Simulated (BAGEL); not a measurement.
# [NH4]+ (SMILES [NH4+]) at CASPT2(8,8)/6-31G(d) (density fitting with cc-pvqz-jkfit, spherical functions)

What is the vertical singlet–triplet gap of [NH4]+ at CASPT2(8,8)/6-31G* (density fitting with cc-pvqz-jkfit, spherical functions)? 

The calculation is run with BAGEL 1.2.2.

1 further run of the same task is left out (set aside as unsound or not needed). Runs told in other sessions of the task aren't counted.

**Experimental background.**

The rotational data for the gas-phase ion belong to the deuterated isotopologue $\mathrm{NH_3D^+}$, a prolate symmetric top. Its ground-state constant is $B_0 = 131412.1315 \pm 0.013$ MHz ($1\sigma$), from millimetre-wave action spectroscopy of ions in a 4 K trap, fitted together with earlier ro-vibrational data [2]. The $J_K = 1_0$–$0_0$ frequency, equal to $2B_0 - 4D_J$, is $262817 \pm 6$ MHz ($3\sigma$), derived from infrared laser spectra, in a discharge, of the isotopologue's $\nu_4$ band, which is an N–H stretch and not the bend that carries this label in $\mathrm{NH_4^+}$ [1]. Zero-point motion places $B_0$ slightly below the equilibrium constant.

The vibrational values come from infrared spectra of ions in ices. The $\nu_4$ bend lies near 1450 cm$^{-1}$ in unphotolysed HNCO/NH$_3$ ice warmed to 120 K [4], near 1475 cm$^{-1}$ in photolysed H$_2$O/CO$_2$/NH$_3$/O$_2$ ices at 160 K [4], and near 1490 cm$^{-1}$ in ion-irradiated H$_2$O:NH$_3$:CO ice at 13 K [3]. Differences in matrix, counterion and temperature may explain the spread. A broad feature at 3000 cm$^{-1}$ in the HNCO/NH$_3$ ice is assigned to $\nu_1$, following earlier literature, and blends with overtones and combinations [4]. That stretch is infrared-inactive in the free tetrahedral ion, so the feature is a doubtful measure of its frequency.

Sources

[1] "Improved determination of the 1(0)-0(0) rotational frequency of NH3D+ from the high resolution spectrum of the v4 infrared band" (2013, arXiv:1306.3792)
[2] "Laboratory rotational ground state transitions of NH$_3$D$^+$ and CF$^+$" (2016, arXiv:1607.02369)
[3] "Radiolysis of ammonia-containing ices by energetic, heavy and highly charged ions inside dense astrophysical environments" (2009, arXiv:0910.3595)
[4] "Origin of the 6.85 micron band near young stellar objects: The ammonium ion (NH4+) revisited" (2002, arXiv:astro-ph/0212230)

The runs below aren't set against these values.

### 1 The structure to begin with

The species is [NH4]+ (5 atoms), meant as a singlet with charge +1. SMILES: `[NH4+]`. The coordinates come from a PBE0-D4/def2-TZVP relaxation.

Bond lengths: N1–H2 1.024 Å, N1–H3 1.024 Å, N1–H4 1.024 Å, N1–H5 1.024 Å. Angles: H2–N1–H3 109.5°, H2–N1–H4 109.5°, H2–N1–H5 109.5°, H3–N1–H4 109.5°, H3–N1–H5 109.5°, H4–N1–H5 109.5°.

### 2 The energy at CASPT2(8,8)/6-31G(d) (density fitting with cc-pvqz-jkfit, spherical functions)

Contents of input.json:

```json
{ "bagel" : [

{
  "title" : "molecule",
  "basis" : "6-31gs.json",
  "df_basis" : "cc-pvqz-jkfit",
  "angstrom" : true,
  "geometry" : [
    { "atom" : "N", "xyz" : [    0.000010,    0.000010,    0.000000 ] },
    { "atom" : "H", "xyz" : [    0.453330,   -0.447860,    0.801010 ] },
    { "atom" : "H", "xyz" : [   -0.972430,    0.216180,    0.235210 ] },
    { "atom" : "H", "xyz" : [    0.023940,   -0.633460,   -0.803650 ] },
    { "atom" : "H", "xyz" : [    0.495160,    0.865130,   -0.232580 ] }
  ]
},
{ "title" : "hf", "charge" : 1 },
{ "title" : "casscf", "nstate" : 1, "nact" : 8, "nclosed" : 1, "charge" : 1, "maxiter" : 200, "natocc" : true },
{ "title" : "print", "file" : "orbitals.molden", "orbitals" : true },
{ "title" : "smith", "method" : "caspt2", "ms" : true, "xms" : true, "sssr" : true, "shift" : 0.0, "ncore" : 1 }

]}
```

The basis set 6-31G* is read from a file made from the Basis Set Exchange's data (not shown).

On the command line:

```
$ BAGEL_NUM_THREADS=1 BAGEL input.json > input.out
```

Standard output:

```text
* using 1 threads per process

  ===============================================================
  ===============================================================

  *** Geometry ***

  { "atom" : "N", "xyz" : [      0.000019,      0.000019,      0.000000 ] },
  { "atom" : "H", "xyz" : [      0.856670,     -0.846333,      1.513690 ] },
  { "atom" : "H", "xyz" : [     -1.837626,      0.408521,      0.444482 ] },
  { "atom" : "H", "xyz" : [      0.045240,     -1.197066,     -1.518678 ] },
  { "atom" : "H", "xyz" : [      0.935717,      1.634859,     -0.439513 ] },

  Number of auxiliary basis functions:      310

  Since a DF basis is specified, we compute 2- and 3-index integrals:
    o Being stored without compression. Storage requirement is 0.001 GB

  Number of basis functions:       22
  Number of electrons      :       11

    * METHOD: MOLECULE                             0.05

  *** RHF ***

  === Nuclear Repulsion ===
    16.3752700781

      * DIIS with orbital gradients will be used.

  === RHF iteration (6-31gs.json) ===
      0        -56.48008907          0.03570699           0.00
      1        -56.52266612          0.01348099           0.00
      2        -56.52884369          0.00365840           0.00
      3        -56.52930740          0.00016819           0.00
      4        -56.52930962          0.00001653           0.00
      5        -56.52930964          0.00000244           0.00
      6        -56.52930964          0.00000009           0.00
      7        -56.52930964          0.00000001           0.00
      8        -56.52930964          0.00000000           0.00
    * SCF iteration converged.

    * Permanent dipole moment:
           (    0.000016,     0.000022,     0.000005) a.u.

    * METHOD: HF                                   0.03

  ---------------------------
      CASSCF calculation
  ---------------------------

    * nstate   :      1
    * nclosed  :      1
    * nact     :      8
    * nvirt    :     13
  === CASSCF iteration (6-31gs.json) ===

    * Using the second-order algorithm

      0  0       -56.55058667     7.40e-03      0.05

      1  0       -56.61840102     6.65e-03      0.05

      2  0       -56.63458762     1.16e-03      0.05

      3  0       -56.63527158     4.18e-04      0.05

      4  0       -56.63528683     9.75e-05      0.05

      5  0       -56.63528753     2.08e-05      0.05

      6  0       -56.63528757     4.43e-06      0.05

      7  0       -56.63528757     9.58e-07      0.05

      8  0       -56.63528757     2.10e-07      0.05

      9  0       -56.63528757     4.62e-08      0.05

     10  0       -56.63528757     1.02e-08      0.05

     11  0       -56.63528757     2.25e-09      0.05

    * Second-order optimization converged. *

     guess   0:   closed 1111....             open ........

  === FCI iteration ===

      0  0       -56.52859077     7.76e-03      0.00
      1  0       -56.62660719     2.57e-03      0.00
      2  0       -56.63474153     6.85e-04      0.00
      3  0       -56.63524484     1.87e-04      0.00
      4  0       -56.63528425     5.56e-05      0.00
      5  0       -56.63528747     9.62e-06      0.00
      6  0       -56.63528756     1.91e-06      0.00
      7  0       -56.63528757     2.41e-07      0.00
      8  0       -56.63528757     3.80e-08      0.00
      9  0       -56.63528757     6.90e-09      0.00
     10  0       -56.63528757     8.82e-10      0.00
     11  0       -56.63528757     1.32e-10      0.00
     12  0 *     -56.63528757     2.14e-11      0.00

     * ci vector, state   0, <S^2> = -0.0000
       2222....     0.9798290279
       22.2.2..    -0.0640732078
       222.2...    -0.0626600525
       2.22..2.    -0.0572000479

    * METHOD: CASSCF                               0.61

    * METHOD: PRINT                                0.00

  === SMITH program ===

    * freezing 1 orbital

    * Approximate memory requirement for SMITH calulation per MPI process:
      o Storage requirement for T-amplitude, lambda, and residual is 0.00 GB
      o Storage requirement for MO integrals is 0.00 GB
    * Calculating and saving rdm4f

    * Zeroth order energy : state  0       -8.9581852247

    * CASPT2 iteration is performed using redundant basis

      ---- iteration ----

        0    -0.07250990     0.00907421      0.05
        1    -0.07299724     0.00092492      0.05
        2    -0.07300555     0.00008963      0.05
        3    -0.07300563     0.00001336      0.05
        4    -0.07300563     0.00000152      0.05
        5    -0.07300563     0.00000021      0.05

      -------------------

    * CASPT2 energy : state  0      -56.7082931962
        reference weight              0.9817337425

    * METHOD: SMITH                                1.32

  ===============================================================
```

It took 2.1 s on 1 thread of Arm Neoverse V1, shared host; peak memory 0.28 GiB.

### 3 The triplet, same level

Contents of input.json:

```json
{ "bagel" : [

{
  "title" : "molecule",
  "basis" : "6-31gs.json",
  "df_basis" : "cc-pvqz-jkfit",
  "angstrom" : true,
  "geometry" : [
    { "atom" : "N", "xyz" : [       0.000010,       0.000010,       0.000000 ] },
    { "atom" : "H", "xyz" : [       0.453330,      -0.447860,       0.801010 ] },
    { "atom" : "H", "xyz" : [      -0.972430,       0.216180,       0.235210 ] },
    { "atom" : "H", "xyz" : [       0.023940,      -0.633460,      -0.803650 ] },
    { "atom" : "H", "xyz" : [       0.495160,       0.865130,      -0.232580 ] }
  ]
},

{
  "title" : "hf",
  "charge" : 1
},

{
  "title" : "casscf",
  "nstate" : 1,
  "nact" : 8,
  "nclosed" : 1,
  "charge" : 1,
  "nspin" : 2,
  "maxiter" : 200,
  "natocc" : true
},

{
  "title" : "print",
  "file" : "orbitals.molden",
  "orbitals" : true
},

{
  "title" : "smith",
  "method" : "caspt2",
  "ms" : true,
  "xms" : true,
  "sssr" : true,
  "shift" : 0.0,
  "ncore" : 1
}

]}
```

The basis set 6-31G* is read from a file made from the Basis Set Exchange's data (not shown).

On the command line:

```
$ BAGEL_NUM_THREADS=1 BAGEL input.json > input.out
```

Standard output:

```text
* using 1 threads per process

  ===============================================================
  ===============================================================

  *** Geometry ***

  { "atom" : "N", "xyz" : [      0.000019,      0.000019,      0.000000 ] },
  { "atom" : "H", "xyz" : [      0.856670,     -0.846333,      1.513690 ] },
  { "atom" : "H", "xyz" : [     -1.837626,      0.408521,      0.444482 ] },
  { "atom" : "H", "xyz" : [      0.045240,     -1.197066,     -1.518678 ] },
  { "atom" : "H", "xyz" : [      0.935717,      1.634859,     -0.439513 ] },

  Number of auxiliary basis functions:      310

  Since a DF basis is specified, we compute 2- and 3-index integrals:
    o Being stored without compression. Storage requirement is 0.001 GB

  Number of basis functions:       22
  Number of electrons      :       11

    * METHOD: MOLECULE                             0.05

  *** RHF ***

  === Nuclear Repulsion ===
    16.3752700781

      * DIIS with orbital gradients will be used.

  === RHF iteration (6-31gs.json) ===
      0        -56.48008907          0.03570699           0.00
      1        -56.52266612          0.01348099           0.00
      2        -56.52884369          0.00365840           0.00
      3        -56.52930740          0.00016819           0.00
      4        -56.52930962          0.00001653           0.00
      5        -56.52930964          0.00000244           0.00
      6        -56.52930964          0.00000009           0.00
      7        -56.52930964          0.00000001           0.00
      8        -56.52930964          0.00000000           0.00
    * SCF iteration converged.

    * Permanent dipole moment:
           (    0.000016,     0.000022,     0.000005) a.u.

    * METHOD: HF                                   0.03

  ---------------------------
      CASSCF calculation
  ---------------------------

    * nstate   :      1
    * nclosed  :      1
    * nact     :      8
    * nvirt    :     13
  === CASSCF iteration (6-31gs.json) ===

    * Using the second-order algorithm

      0  0       -55.98617382     4.35e-02      0.18

      1  0       -56.03775686     1.08e-02      0.06

      2  0       -56.05867369     2.82e-03      0.05

[... 91 lines of this table left out ...]

     49  0       -56.07004906     7.93e-09      0.05

    * Second-order optimization converged. *

     guess   0:   closed 111.....             open ...11...

  === FCI iteration ===

      0  0       -55.99778801     7.48e-03      0.00
      1  0       -56.06566342     2.01e-03      0.00
      2  0       -56.06979006     4.69e-04      0.00
      3  0       -56.07001176     1.60e-04      0.00
      4  0       -56.07004188     5.39e-05      0.00
      5  0       -56.07004665     2.77e-05      0.00
[... 12 lines of this table left out ...]
     18  0       -56.07004906     4.91e-10      0.00
     19  0       -56.07004906     2.25e-10      0.00
    ** throwing out 1 trial vectors **
     20  0       -56.07004906     1.13e-10      0.00
    ** throwing out 1 trial vectors **
     21  0 *     -56.07004906     5.48e-11      0.00

     * ci vector, state   0, <S^2> = 2.0000
       222aa...    -0.9839354242
       22.aa2..     0.0669374841
       2.2aa.2.     0.0669338197

    * METHOD: CASSCF                               2.81

    * METHOD: PRINT                                0.00

  === SMITH program ===

    * freezing 1 orbital

    * Approximate memory requirement for SMITH calulation per MPI process:
      o Storage requirement for T-amplitude, lambda, and residual is 0.00 GB
      o Storage requirement for MO integrals is 0.00 GB
    * Calculating and saving rdm4f

    * Zeroth order energy : state  0       -8.6320803802

    * CASPT2 iteration is performed using redundant basis

      ---- iteration ----

        0    -0.08565351     0.00947519      0.12
        1    -0.08641344     0.00108072      0.12
        2    -0.08643200     0.00014275      0.12
        3    -0.08643240     0.00002214      0.12
        4    -0.08643242     0.00000474      0.12
        5    -0.08643242     0.00000065      0.12

      -------------------

    * CASPT2 energy : state  0      -56.1564814737
        reference weight              0.9743216984

    * METHOD: SMITH                                1.74

  ===============================================================
```

Wall time 4.8 s (1 thread of Arm Neoverse V1, shared host); peak memory 0.2 GiB.

### 4 What came out

Level: CASPT2(8,8)/6-31G* (density fitting with cc-pvqz-jkfit, spherical functions), 1 core orbital frozen.

```
                                        quantity         value
                           singlet: total energy  -56.70829 Eh
                           triplet: total energy  -56.15648 Eh
vertical energy of the triplet above the singlet     15.016 eV
```

**Reading.** At this shape the triplet lies 15.02 eV (346 kcal/mol) above the singlet.
